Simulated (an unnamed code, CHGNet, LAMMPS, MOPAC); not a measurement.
How well does each level of theory give the equilibrium lattice constant a of rock-salt SrO?

Reference value: 5.16 Å (measured, 300 K, no zero-point or thermal correction; as tabulated in Santana et al. (2016), arXiv:1608.06321).

```
level (code)                                 value (Å)  difference (%)
-------------------------------------------  ---------  --------------
ionic model pedone2006 (rigid ions, LAMMPS)      5.145           -0.29
PM7 semi-empirical Hartree-Fock (MOPAC)          4.628           -10.3
CHGNet 0.3.0                                     5.205           +0.87
LDA (unnamed code)                                     5.064           -1.86
PBE (unnamed code)                                     5.195           +0.68
rVV10 (unnamed code)                                   5.191           +0.60
r²SCAN (unnamed code)                                  5.160            0.00
PBE0 (unnamed code)                                    5.153           -0.14
Hartree–Fock (unnamed code)                            5.222           +1.20
```

Leaving aside ionic model pedone2006 (such potentials are often fitted to it): The reference is not for a static lattice or low temperature, so close values are not ranked against it. Off by more than 1.25 %, or 1.75 % on the side where a correction would as a rule narrow the miss (bounds picked here): PM7 semi-empirical Hartree-Fock (MOPAC) (-10.3 %), LDA (-1.86 %).

The measured value isn't corrected to a static lattice, so vibrations enter the comparison. A static lattice is as a rule a little smaller than the measured one.  PM7 semi-empirical Hartree-Fock (MOPAC): the cell moved over 20 % in volume from its start. PM7 semi-empirical Hartree-Fock (MOPAC): the method was fitted mainly to molecules. PM7 semi-empirical Hartree-Fock (MOPAC): the run uses a supercell at the zone centre in place of a k mesh. Cutoffs and k meshes differ between the levels. The unnamed code's density-functional and Hartree–Fock values are scalar-relativistic unless marked +SOC, with PAW data made under PBE.

Empirical potentials (ionic model pedone2006) are fitted to chosen data: where that held the value shown, agreement is built in, and what lay outside the fit can be far off. Machine-learned potentials (CHGNet 0.3.0) are trained on DFT data: a solid inside that data is no test of them.

Differences are worked out from the printed values.

The unnamed code is a quantum-chemistry and plane-wave program.
